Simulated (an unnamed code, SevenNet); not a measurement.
**Rock-salt SnTe (cubic form, which distorts at low temperature): properties by level of theory**

Reference values: lattice constant a 6.316 Å (measured, room temperature, not corrected to a static lattice; as tabulated in Maiti et al. (2022), arXiv:2109.01420); bulk modulus 37.8 GPa (measured, temperature not stated, not corrected to a static lattice; as tabulated in Toher et al. (2017), arXiv:1611.05714).

```tsv
level (code)	equilibrium lattice constant a (Å)	bulk modulus (GPa)
SevenNet-l3i5	6.412	___
PBEsol (unnamed code)	6.288	___
r²SCAN (unnamed code)	___	43.9
B3LYP (VWN-RPA form) (unnamed code)	6.525	37.2
```

**Question.** Some entries are withheld; supply them.

**Answer.** 
- SevenNet-l3i5, bulk modulus (GPa): 39.0
- PBEsol (unnamed code), bulk modulus (GPa): 47.2
- r²SCAN (unnamed code), equilibrium lattice constant a (Å): 6.371

Differences from the reference values (errors of the level alone only where the reference is corrected to a static lattice):

```json
[
 {"level": "SevenNet-l3i5", "lattice constant a (%)": "+1.52", "bulk modulus (%)": "+3.2"},
 {"level": "PBEsol", "lattice constant a (%)": "-0.44", "bulk modulus (%)": "+25"},
 {"level": "r²SCAN", "lattice constant a (%)": "+0.87", "bulk modulus (%)": "+16.1"},
 {"level": "B3LYP (VWN-RPA form)", "lattice constant a (%)": "+3.31", "bulk modulus (%)": "-1.6"}
]
```

Nearest: lattice constant a, not ranked (reference at room or unstated temperature); bulk modulus, not ranked (reference at room or unstated temperature).

Machine-learned potentials (SevenNet-l3i5) are trained on DFT data: a solid inside that data is no test of them.

Caveats: symmetry holds this phase in the static calculation, where it need not be a minimum (all four levels); B3LYP's cell is over a tenth larger in volume than the measured one, in the same rock-salt structure. The unnamed code's density-functional and Hartree–Fock values are scalar-relativistic unless marked +SOC, with PAW data made under PBE.

Differences are worked out from the printed values.
